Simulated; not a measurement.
Zinc-blende AlSb, treated with HSE06 (plane waves, PAW).

Run with plane-wave cutoff 520 eV, 8×8×8 k mesh, scalar-relativistic PAW data made under PBE.

Computed at the level's own relaxed cell.

```xyz
2
Lattice="0.0000 3.0846 3.0846 3.0846 0.0000 3.0846 3.0846 3.0846 0.0000" Properties=species:S:1:pos:R:3 pbc="T T T"
Al     0.0000     0.0000     0.0000
Sb     4.6268     4.6268     4.6268
```

Give the elastic tensor (Voigt notation, GPa, ions relaxed, in the Cartesian axes of the cell as printed).


```
   87.2    40.8    40.8     0.0     0.0     0.0
   40.8    87.2    40.8     0.0     0.0     0.0
   40.8    40.8    87.2     0.0     0.0     0.0
    0.0     0.0     0.0    41.4     0.0     0.0
    0.0     0.0     0.0     0.0    41.4     0.0
    0.0     0.0     0.0     0.0     0.0    41.4
```

Measured, for comparison: elastic constant C11 87.7 GPa, elastic constant C12 43.4 GPa, elastic constant C44 40.8 GPa (temperature not stated, not corrected to a static lattice; as tabulated in Oses et al. (2018), arXiv:1811.08464). Computed less measured: elastic constant C11 -0.6 %, elastic constant C12 -6 %, elastic constant C44 +1.5 %. A static lattice is as a rule a little smaller and stiffer than an uncorrected measurement, which can account for part of this in the elastic constant C44.

Computed values are for the static lattice.
